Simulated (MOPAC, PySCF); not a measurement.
# How well does each level of theory give the bulk modulus of diamond?

Reference value: 455 GPa (measured, 0 K value with the zero-point phonon effect removed; as tabulated in Mejia-Rodriguez and Trickey (2018), arXiv:1807.09216).

**Question.** Which of these levels comes closest to the reference?
A) Hartree–Fock (PySCF)
B) MP2 (PySCF)
C) PM6 semi-empirical Hartree-Fock (MOPAC) (MOPAC)

**Answer.** B, MP2 (PySCF)

```json
[
 {"level (code)": "PM6 semi-empirical Hartree-Fock (MOPAC) (MOPAC)", "value (GPa)": "734", "cell (Å³/atom)": "5.80", "error (%)": "+61"},
 {"level (code)": "Hartree–Fock (PySCF)", "value (GPa)": "493 ± 10", "cell (Å³/atom)": "5.63", "error (%)": "+8.4"},
 {"level (code)": "MP2 (PySCF)", "value (GPa)": "458 ± 10", "cell (Å³/atom)": "5.58", "error (%)": "+0.7"}
]
```

Closest of these to the reference: MP2 (+0.7 %). PM6 semi-empirical Hartree-Fock (MOPAC) (+61 %) lies farthest from it. Of these only MP2 lands within 5 %.

A ± on a computed value is a rough bar: the spread of its extrapolation, a floor set from checks against published values, or a statistical error. PM6 semi-empirical Hartree-Fock (MOPAC): the method was fitted mainly to molecules. PM6 semi-empirical Hartree-Fock (MOPAC): the run uses a supercell at the zone centre in place of a k mesh. Each level is taken at its own relaxed cell.

Differences are worked out from the printed values.
